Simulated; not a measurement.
Results of RPBE (PAW) for chalcopyrite AgGaS₂.

Run with plane-wave cutoff 520 eV, 8×8×8 k mesh, Fermi–Dirac smearing 0.01 eV, no spin polarisation, scalar-relativistic PAW data made under PBE.

Shape and atoms are relaxed at each volume.

The direct gap at Γ against volume; x = 100 ln(V/23.095 Å³). One gap is withheld.

```tsv
V (Å³/atom)	x	gap (eV)
22.171	-4.08	1.078
22.633	-2.02	1.022
23.095	0.00	0.971
23.557	1.98	0.922
24.019	3.92	?
```

### Question
Fit a straight line to the rows shown, give the volume deformation potential and predict the withheld gap.

### Answer
Means of the 4 rows: x̄ = -1.030, ȳ = 0.9983 eV. Σ(x − x̄)(y − ȳ) = -0.5243 and Σ(x − x̄)² = 20.404, so the slope is -0.0257 eV per unit of x, and dE_g/d ln V = -2.6 eV. At x = 3.92: 0.9983 + (-0.0257) × (3.92 − (-1.030)) = 0.871 eV. The run gives 0.878 eV, 0.007 eV above the line, as the curve bends the same way over all rows.

Measured, for comparison: band gap 2.73 eV (temperature not stated, no zero-point or thermal correction, direct or pseudo-direct at Γ; as tabulated in Ghosh et al. (2024), arXiv:2401.16805).

Spin–orbit coupling is not included.

Note: the bulk modulus comes from volumes at which shape and atoms were relaxed.
